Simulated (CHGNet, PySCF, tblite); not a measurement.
**Ladder of methods for the lattice constant a of rock-salt LiH**

Reference value: 3.979 Å (measured, static lattice: zero-point anharmonic expansion removed; as tabulated in Mejia-Rodriguez and Trickey (2018), arXiv:1807.09216).

```tsv
level (code)	value (Å)	error (%)
GFN1-xTB (tblite)	4.802	+21
CHGNet-r²SCAN (CHGNet)	3.994	+0.38
PBE (PySCF)	4.008 ± 0.02	+0.73
Hartree–Fock (PySCF)	4.101 ± 0.02	+3.07
MP2 (PySCF)	4.014 ± 0.02	+0.88
```

Closest of these to the reference by central value: CHGNet-r²SCAN (+0.38 %), though its lead over PBE is smaller than PBE's bar of 0.02 Å, so their order is not settled. GFN1-xTB (+21 %) lies farthest from it. Only CHGNet-r²SCAN has its central value within 0.5 %, but the bars of PBE and MP2 reach into that range too. All 5 levels lie above the reference.

Published values of wave-function and many-body methods: 4.061 ± 0.001 Å (published DMC value, zero-point energy included (PBE phonons), all-electron; Binnie et al. (2010), arXiv:1007.3687).

A ± on a computed value is a rough bar: the spread of its extrapolation, a floor set from checks against published values, or a statistical error. GFN1-xTB: the cell moved over 20 % in volume from its start. GFN1-xTB: the method was fitted mainly to molecules. GFN1-xTB: the run uses a supercell at the zone centre in place of a k mesh.

Machine-learned potentials (CHGNet-r²SCAN) are trained on DFT data, which may include these solids.

Differences are worked out from the printed values.
